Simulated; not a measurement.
# C6H12: one molecule under many settings

How do the results and run time of C6H12 respond when the settings are drawn wide?

The runs use an electronic-structure code, Gaussian basis; the settings change from run to run.

1 further run of the same task is left out (it didn't finish).

## (1) The geometry

The structure was relaxed beforehand with PBE0-D4 in a triple-zeta def2 set.

SMILES `C=CC(C)CC`, 18 atoms, charge 0, spin multiplicity 1.

Atoms are counted from 1 here; the program's logs count them from 0.

Bond lengths: C1–C2 1.325 Å, C1–H7 1.084 Å, C1–H8 1.086 Å, C2–C3 1.497 Å, C2–H9 1.089 Å, C3–C4 1.527 Å, C3–C5 1.536 Å, C3–H10 1.096 Å, C4–H11 1.094 Å, C4–H12 1.092 Å, C4–H13 1.093 Å, C5–C6 1.520 Å, C5–H14 1.096 Å, C5–H15 1.095 Å, C6–H16 1.092 Å, C6–H17 1.092 Å, C6–H18 1.093 Å. Angles: C2–C1–H7 121.7°, C2–C1–H8 121.3°, H7–C1–H8 116.9°, C1–C2–C3 125.0°, C1–C2–H9 118.8°, C3–C2–H9 116.2°, C2–C3–C4 110.6°, C2–C3–C5 111.9°, C2–C3–H10 107.3°, C4–C3–C5 112.1°, C4–C3–H10 108.0°, C5–C3–H10 106.7°, C3–C4–H11 110.9°, C3–C4–H12 110.8°, C3–C4–H13 111.5°, H11–C4–H12 108.2°, H11–C4–H13 107.8°, H12–C4–H13 107.5° and more.

Coordinates:

```tsv
atom	x (Å)	y (Å)	z (Å)
C1	-2.0558	-1.3358	-0.7723
C2	-1.2010	-0.6528	-0.0242
C3	0.2672	-0.5324	-0.2895
C4	1.0717	-1.0421	0.9034
C5	0.6630	0.8990	-0.6830
C6	0.4098	1.9635	0.3726
H7	-3.1109	-1.3878	-0.5294
H8	-1.7280	-1.8710	-1.6589
H9	-1.5731	-0.1388	0.8609
H10	0.4973	-1.1709	-1.1506
H11	2.1451	-0.9321	0.7257
H12	0.8629	-2.0976	1.0891
H13	0.8258	-0.4937	1.8163
H14	1.7279	0.8944	-0.9421
H15	0.1232	1.1633	-1.5978
H16	0.7271	2.9441	0.0110
H17	0.9608	1.7636	1.2946
H18	-0.6503	2.0384	0.6259
```

## (2) wPBEh/def2-TZVPD

This run has multiplicity 3, density fitting with cc-pVTZ-jkfit, a point charge of -1.00 e beside it.

Contents of in.yaml:

```yaml
crystal:
  periodic: [false, false, false]
  atoms:
    - {symbol: C, position_ang: [-2.055768, -1.335841, -0.772335]}
    - {symbol: C, position_ang: [-1.200968, -0.652834, -0.024246]}
    - {symbol: C, position_ang: [0.267161, -0.532403, -0.289504]}
    - {symbol: C, position_ang: [1.071747, -1.042064, 0.903437]}
    - {symbol: C, position_ang: [0.662962, 0.898962, -0.682972]}
    - {symbol: C, position_ang: [0.409818, 1.963514, 0.372638]}
    - {symbol: H, position_ang: [-3.110886, -1.387782, -0.529409]}
    - {symbol: H, position_ang: [-1.728008, -1.871003, -1.658896]}
    - {symbol: H, position_ang: [-1.573065, -0.138753, 0.860940]}
    - {symbol: H, position_ang: [0.497269, -1.170942, -1.150614]}
    - {symbol: H, position_ang: [2.145102, -0.932062, 0.725743]}
    - {symbol: H, position_ang: [0.862920, -2.097576, 1.089137]}
    - {symbol: H, position_ang: [0.825809, -0.493722, 1.816350]}
    - {symbol: H, position_ang: [1.727875, 0.894370, -0.942101]}
    - {symbol: H, position_ang: [0.123245, 1.163293, -1.597827]}
    - {symbol: H, position_ang: [0.727136, 2.944053, 0.010999]}
    - {symbol: H, position_ang: [0.960754, 1.763556, 1.294587]}
    - {symbol: H, position_ang: [-0.650300, 2.038434, 0.625876]}
basis:
  gaussian: {orbitals: def2-TZVPD, fitting: {mean_field: cc-pVTZ-jkfit}, point_charges: [{charge: -1.00, position_ang: [5.311, -0.829, -0.409]}]}
magnetization: {spin_polarized: true, initial_magnetization: 2}
hamiltonian: {xc: {name: wPBEh}}
output: {forces: true}
```

Started as:

```bash
dft run in.yaml --threads 2 --pin off --events-out ev --progress --plain --max-ram 22528MiB --backend cuda --devices 0, --max-vram 18GiB
```

Output:

```text
Functional definition: wPBEh
  name "wPBEh"
  cite "Heyd, Scuseria & Ernzerhof, J. Chem. Phys. 118, 8207 (2003) doi:10.1063/1.1564060"
  cite "Krukau, Vydrov, Izmaylov & Scuseria, J. Chem. Phys. 125, 224106 (2006) doi:10.1063/1.2404663"
  cite "Heyd & Scuseria, J. Chem. Phys. 120, 7274 (2004) doi:10.1063/1.1668634"
  cite "Ernzerhof & Perdew, J. Chem. Phys. 109, 3313 (1998) doi:10.1063/1.476928"
  cite "Perdew, Burke & Ernzerhof, Phys. Rev. Lett. 77, 3865 (1996) doi:10.1103/PhysRevLett.77.3865"
  parent pbe
  parameter a = 0.25
  parameter omega = 0.11/bohr
  exchange = wpbe_x - a*pbe_x_sr(omega) + a*exact_x_sr(omega)
  correlation = pbe_c
834 factors; integrals over basis functions are off by at most 3.2e-1 eV
834 factors; integrals over basis functions are off by at most 2.1e-7 eV
mean field evaluation 1: about -6392.7607 eV, gradient 5.6e1 eV
mean field evaluation 2: about -6373.4070 eV, gradient 7.8e1 eV
mean field evaluation 4: about -6408.1075 eV, gradient 4.7e0 eV
mean field evaluation 8: about -6408.2249 eV, gradient 2.0e-1 eV
mean field evaluation 16: about -6408.2251 eV, gradient 1.3e-4 eV
mean field -6408.22507830 eV, -235.4979279766 hartree, gradient 3.1e-5 eV, S^2 2.008550; 0 other end points of the search recorded, 0 dependent functions left out
the calculation of the forces begins
reference -6408.22513728 eV, -235.4979301440 hartree; 25, 23 occupied and 305, 307 virtual orbitals, 834 factors
Total energy: -6408.22513728 eV, -235.4979301440 hartree
Atom 0 at    -2.055768    -1.335841    -0.772335 Å, force    -6.107660    -5.033242    -5.619700 eV/Å
Atom 1 at    -1.200968    -0.652834    -0.024246 Å, force     6.387742     5.193600     5.735351 eV/Å
Atom 2 at     0.267161    -0.532403    -0.289504 Å, force    -0.742522    -0.192985     0.121816 eV/Å
Atom 3 at     1.071747    -1.042064     0.903437 Å, force     0.291589     0.005483     0.108884 eV/Å
Atom 4 at     0.662962     0.898962    -0.682972 Å, force     0.249577     0.214818    -0.117126 eV/Å
Atom 5 at     0.409818     1.963514     0.372638 Å, force    -0.012066    -0.019172     0.024987 eV/Å
Atom 6 at    -3.110886    -1.387782    -0.529409 Å, force     0.000319    -0.098310    -0.156623 eV/Å
Atom 7 at    -1.728008    -1.871003    -1.658896 Å, force    -0.158479    -0.015144     0.031664 eV/Å
Atom 8 at    -1.573065    -0.138753     0.860940 Å, force     0.139383    -0.032364    -0.024640 eV/Å
Atom 9 at     0.497269    -1.170942    -1.150614 Å, force     0.082721     0.008299    -0.012612 eV/Å
Atom 10 at     2.145102    -0.932062     0.725743 Å, force     0.079012    -0.038025    -0.054477 eV/Å
Atom 11 at     0.862920    -2.097576     1.089137 Å, force    -0.003755    -0.007576    -0.010415 eV/Å
Atom 12 at     0.825809    -0.493722     1.816350 Å, force    -0.062237     0.019552    -0.008740 eV/Å
Atom 13 at     1.727875     0.894370    -0.942101 Å, force    -0.002483    -0.039724     0.029694 eV/Å
Atom 14 at     0.123245     1.163293    -1.597827 Å, force    -0.026188     0.033174    -0.028927 eV/Å
Atom 15 at     0.727136     2.944053     0.010999 Å, force     0.036027     0.004300    -0.016024 eV/Å
Atom 16 at     0.960754     1.763556     1.294587 Å, force     0.027096    -0.008053    -0.034935 eV/Å
Atom 17 at    -0.650300     2.038434     0.625876 Å, force    -0.052246    -0.011996     0.009769 eV/Å
Dipole moment:     0.437053    -0.001955    -0.009635 e Å
```

Wall time 8.5 s (1 × H100 (card shared with other runs) with 2 threads of AMD EPYC 7R13, shared host); peak host memory 0.9 GiB.

Largest force 10.033 eV/Å, dipole 2.10 D, ⟨S²⟩ 2.009.

## (3) wB97X/def2-mTZVPP

Options: finite nuclei.

Changes to in.yaml since step 2:

```diff
@@ -22,5 +22,4 @@
 basis:
-  gaussian: {orbitals: def2-TZVPD, fitting: {mean_field: cc-pVTZ-jkfit}, point_charges: [{charge: -1.00, position_ang: [5.311, -0.829, -0.409]}]}
-magnetization: {spin_polarized: true, initial_magnetization: 2}
-hamiltonian: {xc: {name: wPBEh}}
+  gaussian: {orbitals: def2-mTZVPP, nuclear_model: gaussian}
+hamiltonian: {xc: {name: wB97X}}
 output: {forces: true}
```

Started as:

```bash
dft run in.yaml --threads 2 --pin off --events-out ev --progress --plain --max-ram 22528MiB --backend cpu
```

Output:

```text
Functional definition: wB97X
  name "wB97X"
  cite "Chai & Head-Gordon, J. Chem. Phys. 128, 084106 (2008) doi:10.1063/1.2834918"
  cite "Becke, J. Chem. Phys. 107, 8554 (1997) doi:10.1063/1.475007"
  parameter omega = 0.3/bohr
  parameter cx = 0.157706
  parameter cx1 = 0.726479
  parameter cx2 = 1.04760
  parameter cx3 = -5.70635
  parameter cx4 = 13.2794
  parameter css1 = -4.33879
  parameter css2 = 18.2308
  parameter css3 = -31.7430
  parameter css4 = 17.2901
  parameter cos1 = 2.37031
  parameter cos2 = -11.3995
  parameter cos3 = 6.58405
  parameter cos4 = -3.78132
  # The coefficients of nought are those of the uniform gas.
  exchange = spin_sum(e_x_unif_sr(omega)*poly(b97_u_x, 1 - cx, cx1, cx2, cx3, cx4)) + cx*exact_x_sr(omega)
      + exact_x_lr(omega)
  correlation = spin_sum(e_c_pw_same_spin*poly(b97_u_same, 1, css1, css2, css3, css4))
      + integral(e_c_pw_opposite_spin*poly(b97_u_opposite, 1, cos1, cos2, cos3, cos4))
1632 factors; integrals over basis functions are off by at most 1.4e-3 eV
378 factors; integrals over basis functions are off by at most 7.2e-6 eV
mean field evaluation 1: about -6412.1527 eV, gradient 4.9e1 eV
mean field evaluation 2: about -6414.9658 eV, gradient 3.5e1 eV
mean field evaluation 4: about -6417.6958 eV, gradient 2.1e0 eV
mean field evaluation 8: about -6417.9580 eV, gradient 8.8e-2 eV
mean field evaluation 16: about -6417.9580 eV, gradient 4.6e-5 eV
mean field -6417.95799867 eV, -235.8556062029 hartree, gradient 4.6e-5 eV, S^2 0.000000; 0 other end points of the search recorded, 0 dependent functions left out
the calculation of the forces begins
reference -6417.95796537 eV, -235.8556049794 hartree; 24, 24 occupied and 150, 150 virtual orbitals, 1632 factors
Total energy: -6417.95796537 eV, -235.8556049794 hartree
Atom 0 at    -2.055768    -1.335841    -0.772335 Å, force     0.033832     0.027237     0.029796 eV/Å
Atom 1 at    -1.200968    -0.652834    -0.024246 Å, force    -0.231664    -0.045518     0.000482 eV/Å
Atom 2 at     0.267161    -0.532403    -0.289504 Å, force     0.115437    -0.037909    -0.103844 eV/Å
Atom 3 at     1.071747    -1.042064     0.903437 Å, force     0.057798    -0.040848     0.070715 eV/Å
Atom 4 at     0.662962     0.898962    -0.682972 Å, force     0.059493    -0.020814    -0.141914 eV/Å
Atom 5 at     0.409818     1.963514     0.372638 Å, force    -0.016883     0.099687     0.092684 eV/Å
Atom 6 at    -3.110886    -1.387782    -0.529409 Å, force    -0.005510     0.001840     0.005707 eV/Å
Atom 7 at    -1.728008    -1.871003    -1.658896 Å, force     0.003923    -0.003372    -0.007490 eV/Å
Atom 8 at    -1.573065    -0.138753     0.860940 Å, force    -0.012395     0.007676     0.017749 eV/Å
Atom 9 at     0.497269    -1.170942    -1.150614 Å, force     0.010745    -0.000039     0.002464 eV/Å
Atom 10 at     2.145102    -0.932062     0.725743 Å, force     0.004109     0.000395     0.002057 eV/Å
Atom 11 at     0.862920    -2.097576     1.089137 Å, force    -0.000597    -0.011606     0.003544 eV/Å
Atom 12 at     0.825809    -0.493722     1.816350 Å, force    -0.005508     0.012124     0.018130 eV/Å
Atom 13 at     1.727875     0.894370    -0.942101 Å, force    -0.003023     0.008693    -0.000716 eV/Å
Atom 14 at     0.123245     1.163293    -1.597827 Å, force    -0.003061     0.007320    -0.004843 eV/Å
Atom 15 at     0.727136     2.944053     0.010999 Å, force    -0.001575    -0.001584     0.000930 eV/Å
Atom 16 at     0.960754     1.763556     1.294587 Å, force     0.011461    -0.004844     0.011679 eV/Å
Atom 17 at    -0.650300     2.038434     0.625876 Å, force    -0.016583     0.001561     0.002871 eV/Å
Dipole moment:     0.073115     0.032963    -0.001410 e Å
```

Run time: 14 s. Hardware: 2 threads of AMD EPYC 7R13, shared host; peak memory 0.64 GiB.

Largest force 0.236 eV/Å, dipole 0.39 D.

## (4) SPW92/cc-pVTZ

Options: charge -1, multiplicity 2, the search for lower states set to off.

Changes to in.yaml since step 3:

```diff
@@ -22,4 +22,6 @@
 basis:
-  gaussian: {orbitals: def2-mTZVPP, nuclear_model: gaussian}
-hamiltonian: {xc: {name: wB97X}}
-output: {forces: true}
+  gaussian: {orbitals: cc-pVTZ}
+total_charge: -1
+magnetization: {spin_polarized: true, initial_magnetization: 1}
+hamiltonian: {xc: {name: SPW92}}
+scf: {lower_state_search: off}
```

Started as:

```bash
dft run in.yaml --threads 2 --pin off --events-out ev --progress --plain --max-ram 22528MiB --backend cuda --devices 0, --max-vram 18GiB
```

Output:

```text
Functional definition: SPW92
  name "SPW92"
  cite "Dirac, Proc. Camb. Phil. Soc. 26, 376 (1930) doi:10.1017/S0305004100016108"
  cite "Slater, Phys. Rev. 81, 385 (1951) doi:10.1103/PhysRev.81.385"
  cite "Perdew & Wang, Phys. Rev. B 45, 13244 (1992) doi:10.1103/PhysRevB.45.13244"
  exchange = slater_x
  correlation = pw_c
these checks for a lower state are left out or cut short: stability, starts, cluster_reference, orbital_swaps, neighbouring_geometries, increment
1704 factors; their error is unknown
mean field evaluation 1: about -6336.2760 eV, gradient 6.4e1 eV
mean field evaluation 2: about -6237.1270 eV, gradient 1.3e2 eV
mean field evaluation 4: about -6353.6122 eV, gradient 2.3e1 eV
mean field evaluation 8: about -6356.7948 eV, gradient 2.4e0 eV
mean field evaluation 16: about -6356.8150 eV, gradient 3.0e-2 eV
mean field -6356.81497665 eV, -233.6086415880 hartree, gradient 7.7e-6 eV, S^2 0.750536; 0 other end points of the search recorded, 0 dependent functions left out
reference -6356.81502443 eV, -233.6086433438 hartree; 25, 24 occupied and 323, 324 virtual orbitals, 1704 factors
Total energy: -6356.81502443 eV, -233.6086433438 hartree
Checks for a lower state left out: stability, starts, cluster_reference, orbital_swaps, neighbouring_geometries, increment
```

Wall time 6.5 s (1 × H100 (card shared with other runs) with 2 threads of AMD EPYC 7R13, shared host); peak host memory 0.91 GiB.

⟨S²⟩ 0.751.

## (5) PBE/cc-pVDZ

Changes to in.yaml since step 4:

```diff
@@ -22,6 +22,4 @@
 basis:
-  gaussian: {orbitals: cc-pVTZ}
-total_charge: -1
-magnetization: {spin_polarized: true, initial_magnetization: 1}
-hamiltonian: {xc: {name: SPW92}}
-scf: {lower_state_search: off}
+  gaussian: {orbitals: cc-pVDZ}
+hamiltonian: {xc: {name: PBE}}
+output: {forces: true}
```

Started as:

```bash
dft run in.yaml --threads 2 --pin off --events-out ev --progress --plain --max-ram 22528MiB --backend cpu
```

Output:

```text
Functional definition: PBE
  name "PBE"
  cite "Perdew, Burke & Ernzerhof, Phys. Rev. Lett. 77, 3865 (1996) doi:10.1103/PhysRevLett.77.3865"
  parent pbe
  parameter kappa = 0.804
  parameter beta = 0.06672455060314922
  exchange = pbe_x(kappa = kappa, mu = beta*pi^2/3)
  correlation = pbe_c(beta = beta)
1776 factors; their error is unknown
mean field evaluation 1: about -6391.9012 eV, gradient 7.9e1 eV
mean field evaluation 2: about -6370.6340 eV, gradient 1.2e2 eV
mean field evaluation 4: about -6408.0147 eV, gradient 1.3e1 eV
mean field evaluation 8: about -6408.4185 eV, gradient 1.5e-1 eV
mean field evaluation 16: about -6408.3574 eV, gradient 4.9e-4 eV
mean field -6408.35741742 eV, -235.5027913494 hartree, gradient 5.0e-5 eV, S^2 0.000000; 0 other end points of the search recorded, 0 dependent functions left out
the calculation of the forces begins
reference -6408.35745373 eV, -235.5027926838 hartree; 24, 24 occupied and 120, 120 virtual orbitals, 1776 factors
Total energy: -6408.35745373 eV, -235.5027926838 hartree
Atom 0 at    -2.055768    -1.335841    -0.772335 Å, force    -0.402558    -0.289225    -0.305022 eV/Å
Atom 1 at    -1.200968    -0.652834    -0.024246 Å, force     0.510129     0.241522     0.218129 eV/Å
Atom 2 at     0.267161    -0.532403    -0.289504 Å, force    -0.014602     0.098741     0.168874 eV/Å
Atom 3 at     1.071747    -1.042064     0.903437 Å, force    -0.093554     0.036168    -0.185132 eV/Å
Atom 4 at     0.662962     0.898962    -0.682972 Å, force    -0.093983     0.009037     0.229212 eV/Å
Atom 5 at     0.409818     1.963514     0.372638 Å, force     0.059413    -0.139791    -0.201514 eV/Å
Atom 6 at    -3.110886    -1.387782    -0.529409 Å, force    -0.577366    -0.034469     0.121528 eV/Å
Atom 7 at    -1.728008    -1.871003    -1.658896 Å, force     0.167594    -0.293625    -0.480660 eV/Å
Atom 8 at    -1.573065    -0.138753     0.860940 Å, force    -0.188038     0.274960     0.473007 eV/Å
Atom 9 at     0.497269    -1.170942    -1.150614 Å, force     0.113259    -0.311519    -0.422997 eV/Å
Atom 10 at     2.145102    -0.932062     0.725743 Å, force     0.545098     0.044536    -0.066255 eV/Å
Atom 11 at     0.862920    -2.097576     1.089137 Å, force    -0.090821    -0.532701     0.116432 eV/Å
Atom 12 at     0.825809    -0.493722     1.816350 Å, force    -0.103828     0.265856     0.482870 eV/Å
Atom 13 at     1.727875     0.894370    -0.942101 Å, force     0.534224     0.004859    -0.148989 eV/Å
Atom 14 at     0.123245     1.163293    -1.597827 Å, force    -0.256290     0.135424    -0.471853 eV/Å
Atom 15 at     0.727136     2.944053     0.010999 Å, force     0.155351     0.508810    -0.161406 eV/Å
Atom 16 at     0.960754     1.763556     1.294587 Å, force     0.272565    -0.078939     0.485249 eV/Å
Atom 17 at    -0.650300     2.038434     0.625876 Å, force    -0.536591     0.060358     0.148528 eV/Å
Dipole moment:     0.068847     0.034110     0.010590 e Å
```

It took 4.8 s on 2 threads of AMD EPYC 7R13, shared host.

Largest force 0.605 eV/Å, dipole 0.37 D.

## (6) CAM-B3LYP/6-31G

Set apart from the defaults: density fitting with cc-pVTZ-jkfit.

Changes to in.yaml since step 5:

```diff
@@ -22,4 +22,4 @@
 basis:
-  gaussian: {orbitals: cc-pVDZ}
-hamiltonian: {xc: {name: PBE}}
+  gaussian: {orbitals: 6-31G, fitting: {mean_field: cc-pVTZ-jkfit}}
+hamiltonian: {xc: {name: CAM-B3LYP}}
 output: {forces: true}
```

Launched as before.

Output:

```text
Functional definition: CAM-B3LYP
  name "CAM-B3LYP"
  cite "Yanai, Tew & Handy, Chem. Phys. Lett. 393, 51 (2004) doi:10.1016/j.cplett.2004.06.011"
  cite "Iikura, Tsuneda, Yanai & Hirao, J. Chem. Phys. 115, 3540 (2001) doi:10.1063/1.1383587"
  cite "Becke, Phys. Rev. A 38, 3098 (1988) doi:10.1103/PhysRevA.38.3098"
  cite "Lee, Yang & Parr, Phys. Rev. B 37, 785 (1988) doi:10.1103/PhysRevB.37.785"
  cite "Vosko, Wilk & Nusair, Can. J. Phys. 58, 1200 (1980) doi:10.1139/p80-159"
  parameter alpha = 0.19
  parameter beta = 0.46
  parameter omega = 0.33/bohr
  parameter ac = 0.81
  # Exact exchange under (alpha + beta erf(omega r))/r, Becke's under what is left of 1/r.
  exchange = (1 - alpha - beta)*b88_x + beta*b88_x_sr(omega) + alpha*exact_x + beta*exact_x_lr(omega)
  correlation = (1 - ac)*vwn5_c + ac*lyp_c
834 factors; integrals over basis functions are off by at most 2.2e-3 eV
834 factors; integrals over basis functions are off by at most 3.4e-7 eV
mean field evaluation 1: about -6406.3719 eV, gradient 4.7e1 eV
mean field evaluation 2: about -6408.2076 eV, gradient 3.8e1 eV
mean field evaluation 4: about -6411.8941 eV, gradient 1.8e0 eV
mean field evaluation 8: about -6411.9028 eV, gradient 5.2e-2 eV
mean field -6411.90281109 eV, -235.6330821637 hartree, gradient 3.0e-5 eV, S^2 0.000000; 0 other end points of the search recorded, 0 dependent functions left out
the calculation of the forces begins
reference -6411.90292231 eV, -235.6330862509 hartree; 24, 24 occupied and 54, 54 virtual orbitals, 834 factors
Total energy: -6411.90292231 eV, -235.6330862509 hartree
Atom 0 at    -2.055768    -1.335841    -0.772335 Å, force    -0.243505    -0.190643    -0.212457 eV/Å
Atom 1 at    -1.200968    -0.652834    -0.024246 Å, force    -0.114630     0.162362     0.278848 eV/Å
Atom 2 at     0.267161    -0.532403    -0.289504 Å, force     0.026387    -0.108117    -0.120583 eV/Å
Atom 3 at     1.071747    -1.042064     0.903437 Å, force     0.167987    -0.091598     0.178063 eV/Å
Atom 4 at     0.662962     0.898962    -0.682972 Å, force     0.132033     0.055325    -0.243825 eV/Å
Atom 5 at     0.409818     1.963514     0.372638 Å, force    -0.037000     0.182573     0.164933 eV/Å
Atom 6 at    -3.110886    -1.387782    -0.529409 Å, force    -0.034288    -0.035867    -0.042947 eV/Å
Atom 7 at    -1.728008    -1.871003    -1.658896 Å, force    -0.045184    -0.027042    -0.025956 eV/Å
Atom 8 at    -1.573065    -0.138753     0.860940 Å, force     0.023107     0.031999     0.040407 eV/Å
Atom 9 at     0.497269    -1.170942    -1.150614 Å, force     0.043604    -0.050985    -0.066697 eV/Å
Atom 10 at     2.145102    -0.932062     0.725743 Å, force     0.070749    -0.001042     0.000182 eV/Å
Atom 11 at     0.862920    -2.097576     1.089137 Å, force    -0.005697    -0.072347     0.016060 eV/Å
Atom 12 at     0.825809    -0.493722     1.816350 Å, force    -0.013843     0.036989     0.064373 eV/Å
Atom 13 at     1.727875     0.894370    -0.942101 Å, force     0.082289     0.015279    -0.022167 eV/Å
Atom 14 at     0.123245     1.163293    -1.597827 Å, force    -0.039517     0.026748    -0.067778 eV/Å
Atom 15 at     0.727136     2.944053     0.010999 Å, force     0.021440     0.076477    -0.019759 eV/Å
Atom 16 at     0.960754     1.763556     1.294587 Å, force     0.035995    -0.013846     0.061785 eV/Å
Atom 17 at    -0.650300     2.038434     0.625876 Å, force    -0.069925     0.003734     0.017517 eV/Å
Dipole moment:     0.056519     0.032556     0.015001 e Å
```

It took 3.4 s on 2 threads of AMD EPYC 7R13, shared host; peak memory 0.26 GiB.

Largest force 0.375 eV/Å, dipole 0.32 D.

(Part 1 of 2 ends here.)
